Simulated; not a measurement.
# SiP2 (singlet): B2PLYP, RKS PBE0, RPA-PBE over vertical spin and charge gaps and displaced geometries, cc-pVDZ

How well do these functionals follow the top wave-function level for SiP2 (singlet) over vertical spin and charge gaps and displaced geometries?

The runs use an electronic-structure code, Gaussian basis; cc-pVDZ, all electrons in the functionals, frozen cores in the correlation of double hybrids and RPA.

To be run: B2PLYP, RKS PBE0, RPA-PBE, at charge 0, singlet; charge 0, triplet; charge 1, doublet; displaced geometry v1; displaced geometry v2 (not every functional at every point).

14 further runs of the same task are left out: 9 that didn't finish, 5 set aside as unsound or not needed.

**1. The geometry**

The geometry is a PBE0/def2-TZVP stationary point (not a proven minimum).

3 atoms, charge 0, spin multiplicity 1.

Atoms are counted from 1 here; the program's logs count them from 0.

Bond lengths: P1–Si2 2.037 Å, Si2–P3 2.037 Å. Angles: P1–Si2–P3 180.0°.

No dispersion term is added.

The geometry shown and the zero of energy belong to the point charge 0, singlet. The yardstick, UCCSD(T), and other wave-function levels (R restricted, U unrestricted, valence and pair active spaces) come from earlier runs.

**2. B2PLYP, charge 0, singlet**

Contents of in.yaml:

```yaml
crystal:
  periodic: [false, false, false]
  atoms:
    - {symbol: P, position_ang: [0.000000, 0.000000, 2.037300]}
    - {symbol: Si, position_ang: [0.000000, 0.000000, 0.000000]}
    - {symbol: P, position_ang: [0.000000, 0.000000, -2.037300]}
basis:
  gaussian: {orbitals: cc-pVDZ}
magnetization: {spin_polarized: true, initial_magnetization: 0}
hamiltonian: {xc: {name: B2PLYP}}
correlation: {electrons: outside_noble_gas}
```

Started as:

```sh
dft run in.yaml --threads 1 --pin off --events-out ev --progress --plain --max-ram 2393MiB
```

Log:

```text
Functional definition: B2PLYP
  name "B2PLYP"
  cite "Grimme, J. Chem. Phys. 124, 034108 (2006) doi:10.1063/1.2148954"
  cite "Becke, Phys. Rev. A 38, 3098 (1988) doi:10.1103/PhysRevA.38.3098"
  cite "Lee, Yang & Parr, Phys. Rev. B 37, 785 (1988) doi:10.1103/PhysRevB.37.785"
  parameter a = 0.53
  parameter c = 0.27
  exchange = (1 - a)*b88_x + a*exact_x
  correlation = (1 - c)*lyp_c + c*(mp2_os + mp2_ss)
569 factors; integrals over basis functions are off by at most 7.6e-4 eV
mean field evaluation 1: about -26437.7503 eV, gradient 4.7e0 eV
mean field evaluation 2: about -26437.9424 eV, gradient 4.6e0 eV
mean field evaluation 4: about -26438.2191 eV, gradient 1.2e0 eV
mean field evaluation 8: about -26438.2369 eV, gradient 7.4e-3 eV
mean field evaluation 16: about -26438.2369 eV, gradient 1.9e-6 eV
mean field evaluation 32: about -26439.0011 eV, gradient 1.1e0 eV
mean field evaluation 64: about -26439.0866 eV, gradient 1.4e-1 eV
mean field evaluation 96: about -26438.6651 eV, gradient 4.6e-1 eV
mean field evaluation 128: about -26439.0704 eV, gradient 2.6e-1 eV
mean field -26439.08962285 eV, -971.6186225813 hartree, gradient 1.4e-6 eV, S^2 1.161156; 10 other end points of the search recorded, 0 dependent functions left out
15 core orbitals not correlated: weight in the atoms' cores, before any rotation towards them, 1.000 or more for the frozen orbitals, at most 0.000 for the correlated occupied ones
reference -26439.08975749 eV, -971.6186275291 hartree; 7, 7 occupied and 32, 32 virtual orbitals, 569 factors
second order -10.15758893 eV of doubles, -0.00000000 eV of singles
Total energy: -26441.83230650 eV, -971.7194143463 hartree
```

Wall time 29 s (1 thread of Arm Neoverse V1, shared host).

From the report: ⟨S²⟩ of the determinant 1.161 (pure singlet: 0.00). The determinant is far from a pure spin state, so its energy mixes those of several spin states (harmless only where they are near-degenerate, as at dissociation).

**3. B2PLYP, charge 0, triplet**

Edit in.yaml of step 2 so:

```diff
@@ -8,3 +8,3 @@
   gaussian: {orbitals: cc-pVDZ}
-magnetization: {spin_polarized: true, initial_magnetization: 0}
+magnetization: {spin_polarized: true, initial_magnetization: 2}
 hamiltonian: {xc: {name: B2PLYP}}
```

Same command.

Log:

```text
Functional definition: B2PLYP
  name "B2PLYP"
  cite "Grimme, J. Chem. Phys. 124, 034108 (2006) doi:10.1063/1.2148954"
  cite "Becke, Phys. Rev. A 38, 3098 (1988) doi:10.1103/PhysRevA.38.3098"
  cite "Lee, Yang & Parr, Phys. Rev. B 37, 785 (1988) doi:10.1103/PhysRevB.37.785"
  parameter a = 0.53
  parameter c = 0.27
  exchange = (1 - a)*b88_x + a*exact_x
  correlation = (1 - c)*lyp_c + c*(mp2_os + mp2_ss)
569 factors; integrals over basis functions are off by at most 7.6e-4 eV
mean field evaluation 1: about -26438.5941 eV, gradient 5.3e0 eV
mean field evaluation 2: about -26438.7893 eV, gradient 5.2e0 eV
mean field evaluation 4: about -26439.3440 eV, gradient 1.8e0 eV
mean field evaluation 8: about -26439.4711 eV, gradient 4.7e-2 eV
mean field evaluation 16: about -26439.4712 eV, gradient 8.0e-5 eV
mean field evaluation 32: about -26438.7110 eV, gradient 4.4e0 eV
mean field -26439.47116416 eV, -971.6326439655 hartree, gradient 3.9e-6 eV, S^2 2.291283; 4 other end points of the search recorded, 0 dependent functions left out
15 core orbitals not correlated: weight in the atoms' cores, before any rotation towards them, 1.000 or more for the frozen orbitals, at most 0.000 for the correlated occupied ones
reference -26439.47129886 eV, -971.6326489157 hartree; 8, 6 occupied and 31, 33 virtual orbitals, 569 factors
second order -9.63444947 eV of doubles, -0.00000000 eV of singles
Total energy: -26442.07260021 eV, -971.7282449773 hartree
```

It took 5.5 s on 1 thread of Arm Neoverse V1, shared host.

From the report: ⟨S²⟩ of the determinant 2.291 (pure triplet: 2.00).

From charge 0, singlet: -23.2 kJ/mol.

**4. B2PLYP, charge 1, doublet**

Edit in.yaml of step 3 so:

```diff
@@ -8,3 +8,4 @@
   gaussian: {orbitals: cc-pVDZ}
-magnetization: {spin_polarized: true, initial_magnetization: 2}
+total_charge: 1
+magnetization: {spin_polarized: true, initial_magnetization: 1}
 hamiltonian: {xc: {name: B2PLYP}}
```

The command is unchanged.

Log:

```text
Functional definition: B2PLYP
  name "B2PLYP"
  cite "Grimme, J. Chem. Phys. 124, 034108 (2006) doi:10.1063/1.2148954"
  cite "Becke, Phys. Rev. A 38, 3098 (1988) doi:10.1103/PhysRevA.38.3098"
  cite "Lee, Yang & Parr, Phys. Rev. B 37, 785 (1988) doi:10.1103/PhysRevB.37.785"
  parameter a = 0.53
  parameter c = 0.27
  exchange = (1 - a)*b88_x + a*exact_x
  correlation = (1 - c)*lyp_c + c*(mp2_os + mp2_ss)
569 factors; integrals over basis functions are off by at most 7.6e-4 eV
mean field evaluation 1: about -26429.3012 eV, gradient 7.6e0 eV
mean field evaluation 2: about -26429.5357 eV, gradient 7.2e0 eV
mean field evaluation 4: about -26430.1374 eV, gradient 2.2e0 eV
mean field evaluation 8: about -26430.2171 eV, gradient 7.2e-2 eV
mean field evaluation 16: about -26430.2174 eV, gradient 4.3e-4 eV
mean field evaluation 32: about -26430.2612 eV, gradient 5.2e-1 eV
mean field evaluation 64: about -26428.2570 eV, gradient 9.2e0 eV
mean field evaluation 96: about -26430.0003 eV, gradient 6.9e-1 eV
mean field evaluation 128: about -26430.4103 eV, gradient 8.0e-2 eV
mean field -26430.80327593 eV, -971.3141049484 hartree, gradient 2.7e-6 eV, S^2 1.689844; 8 other end points of the search recorded, 0 dependent functions left out
15 core orbitals not correlated: weight in the atoms' cores, before any rotation towards them, 1.000 or more for the frozen orbitals, at most 0.000 for the correlated occupied ones
reference -26430.80340653 eV, -971.3141097479 hartree; 7, 6 occupied and 32, 33 virtual orbitals, 569 factors
second order -8.69498862 eV of doubles, -0.00000000 eV of singles
Total energy: -26433.15105346 eV, -971.4003841812 hartree
```

Wall time 21 s (1 thread of Arm Neoverse V1, shared host).

From the report: ⟨S²⟩ of the determinant 1.690 (pure doublet: 0.75). The determinant is far from a pure spin state, so its energy mixes those of several spin states (harmless only where they are near-degenerate, as at dissociation).

From charge 0, singlet: +837.6 kJ/mol.

**5. RKS PBE0, charge 0, singlet**

Edit in.yaml of step 4 so:

```diff
@@ -8,5 +8,2 @@
   gaussian: {orbitals: cc-pVDZ}
-total_charge: 1
-magnetization: {spin_polarized: true, initial_magnetization: 1}
-hamiltonian: {xc: {name: B2PLYP}}
-correlation: {electrons: outside_noble_gas}
+hamiltonian: {xc: {name: PBE0}}
```

The command is unchanged.

Log:

```text
Functional definition: PBE0
  name "PBE0"
  cite "Adamo & Barone, J. Chem. Phys. 110, 6158 (1999) doi:10.1063/1.478522"
  cite "Perdew, Burke & Ernzerhof, Phys. Rev. Lett. 77, 3865 (1996) doi:10.1103/PhysRevLett.77.3865"
  parent pbe
  parameter a = 0.25
  parameter kappa = 0.804
  parameter beta = 0.06672455060314922
  exchange = (1 - a)*pbe_x(kappa = kappa, mu = beta*pi^2/3) + a*exact_x
  correlation = pbe_c(beta = beta)
569 factors; integrals over basis functions are off by at most 7.6e-4 eV
mean field evaluation 1: about -26440.9871 eV, gradient 8.1e0 eV
mean field evaluation 2: about -26441.1896 eV, gradient 4.6e0 eV
mean field evaluation 4: about -26441.2642 eV, gradient 1.6e-1 eV
mean field evaluation 8: about -26441.3571 eV, gradient 6.2e-3 eV
mean field evaluation 16: about -26441.2527 eV, gradient 4.0e0 eV
mean field -26441.35713482 eV, -971.7019521089 hartree, gradient 4.1e-6 eV, S^2 0.000000; 1 other end points of the search recorded, 0 dependent functions left out
reference -26441.35715514 eV, -971.7019528557 hartree; 22, 22 occupied and 32, 32 virtual orbitals, 569 factors
Total energy: -26441.35715514 eV, -971.7019528557 hartree
```

It took 1.8 s on 1 thread of Arm Neoverse V1, shared host.

**6. RKS PBE0, displaced geometry v1**

Contents of in.yaml:

```yaml
crystal:
  periodic: [false, false, false]
  atoms:
    - {symbol: P, position_ang: [-0.015433, -0.009008, 2.058940]}
    - {symbol: Si, position_ang: [-0.016266, -0.025151, 0.010487]}
    - {symbol: P, position_ang: [0.031698, 0.034159, -2.069427]}
basis:
  gaussian: {orbitals: cc-pVDZ}
hamiltonian: {xc: {name: PBE0}}
```

The command is unchanged.

Log:

```text
Functional definition: PBE0
  name "PBE0"
  cite "Adamo & Barone, J. Chem. Phys. 110, 6158 (1999) doi:10.1063/1.478522"
  cite "Perdew, Burke & Ernzerhof, Phys. Rev. Lett. 77, 3865 (1996) doi:10.1103/PhysRevLett.77.3865"
  parent pbe
  parameter a = 0.25
  parameter kappa = 0.804
  parameter beta = 0.06672455060314922
  exchange = (1 - a)*pbe_x(kappa = kappa, mu = beta*pi^2/3) + a*exact_x
  correlation = pbe_c(beta = beta)
569 factors; integrals over basis functions are off by at most 7.4e-4 eV
mean field evaluation 1: about -26440.9801 eV, gradient 8.2e0 eV
mean field evaluation 2: about -26440.6955 eV, gradient 1.1e1 eV
mean field evaluation 4: about -26441.2658 eV, gradient 2.7e-1 eV
mean field evaluation 8: about -26441.3550 eV, gradient 1.6e-1 eV
mean field evaluation 16: about -26441.3552 eV, gradient 8.2e-5 eV
mean field evaluation 32: about -26441.3534 eV, gradient 3.5e-1 eV
mean field evaluation 64: about -26441.3550 eV, gradient 6.8e-3 eV
mean field -26441.35515987 eV, -971.7018795309 hartree, gradient 8.3e-6 eV, S^2 0.000000; 4 other end points of the search recorded, 0 dependent functions left out
reference -26441.35518025 eV, -971.7018802798 hartree; 22, 22 occupied and 32, 32 virtual orbitals, 569 factors
Total energy: -26441.35518025 eV, -971.7018802798 hartree
```

It took 11 s on 1 thread of Arm Neoverse V1, shared host.

From charge 0, singlet: +0.2 kJ/mol.

**7. RKS PBE0, displaced geometry v2**

Contents of in.yaml:

```yaml
crystal:
  periodic: [false, false, false]
  atoms:
    - {symbol: P, position_ang: [0.084376, 0.005225, 2.032298]}
    - {symbol: Si, position_ang: [-0.080498, 0.013599, 0.006591]}
    - {symbol: P, position_ang: [-0.003878, -0.018825, -2.038889]}
basis:
  gaussian: {orbitals: cc-pVDZ}
hamiltonian: {xc: {name: PBE0}}
```

Same command.

Log:

```text
Functional definition: PBE0
  name "PBE0"
  cite "Adamo & Barone, J. Chem. Phys. 110, 6158 (1999) doi:10.1063/1.478522"
  cite "Perdew, Burke & Ernzerhof, Phys. Rev. Lett. 77, 3865 (1996) doi:10.1103/PhysRevLett.77.3865"
  parent pbe
  parameter a = 0.25
  parameter kappa = 0.804
  parameter beta = 0.06672455060314922
  exchange = (1 - a)*pbe_x(kappa = kappa, mu = beta*pi^2/3) + a*exact_x
  correlation = pbe_c(beta = beta)
569 factors; integrals over basis functions are off by at most 7.6e-4 eV
mean field evaluation 1: about -26440.9785 eV, gradient 8.2e0 eV
mean field evaluation 2: about -26441.0893 eV, gradient 6.5e0 eV
mean field evaluation 4: about -26441.2616 eV, gradient 4.4e-1 eV
mean field evaluation 8: about -26441.3549 eV, gradient 1.8e-1 eV
mean field evaluation 16: about -26441.3551 eV, gradient 7.3e-5 eV
mean field evaluation 32: about -26441.3467 eV, gradient 3.5e-1 eV
mean field -26441.35508593 eV, -971.7018768136 hartree, gradient 9.1e-6 eV, S^2 0.000000; 4 other end points of the search recorded, 0 dependent functions left out
reference -26441.35510658 eV, -971.7018775725 hartree; 22, 22 occupied and 32, 32 virtual orbitals, 569 factors
Total energy: -26441.35510658 eV, -971.7018775725 hartree
```

It took 5.5 s on 1 thread of Arm Neoverse V1, shared host.

From charge 0, singlet: +0.2 kJ/mol.

(Part 1 of 2 ends here.)
